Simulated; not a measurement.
System: skutterudite CoSb₃. Method: PBEsol (plane waves, PAW).

Run with plane-wave cutoff 520 eV, 6×6×6 k mesh, Fermi–Dirac smearing 0.01 eV, no spin polarisation, scalar-relativistic PAW data made under PBE.

Shape and atoms are relaxed at each volume.

The direct gap at Γ against volume; x = 100 ln(V/22.665 Å³). One gap is withheld.

```json
[
 {"V (Å³/atom)": "21.759", "x": "-4.08", "gap (eV)": "0.405"},
 {"V (Å³/atom)": "22.212", "x": "-2.02", "gap (eV)": "0.337"},
 {"V (Å³/atom)": "22.665", "x": "0.00", "gap (eV)": "0.274"},
 {"V (Å³/atom)": "23.119", "x": "1.98", "gap (eV)": "0.215"},
 {"V (Å³/atom)": "23.572", "x": "3.92", "gap (eV)": "?"}
]
```

### Question
Fit a straight line to the rows shown, give the volume deformation potential and predict the withheld gap.

### Answer
Means of the 4 rows: x̄ = -1.030, ȳ = 0.3078 eV. Σ(x − x̄)(y − ȳ) = -0.6395 and Σ(x − x̄)² = 20.404, so the slope is -0.0313 eV per unit of x, and dE_g/d ln V = -3.1 eV. At x = 3.92: 0.3078 + (-0.0313) × (3.92 − (-1.030)) = 0.153 eV. The run gives 0.159 eV, 0.006 eV above the line, as the curve bends the same way over all rows.

Measured, for comparison: band gap 0.63 eV (temperature not stated, no zero-point or thermal correction; as tabulated in Kim et al. (2020), doi:10.1038/s41597-020-00723-8). Reported gaps of CoSb₃ scatter widely, with some far smaller than this, so this one value is no firm test of the functional.

Spin–orbit coupling is not included; it can shift these gaps.

The program is a first-principles code.
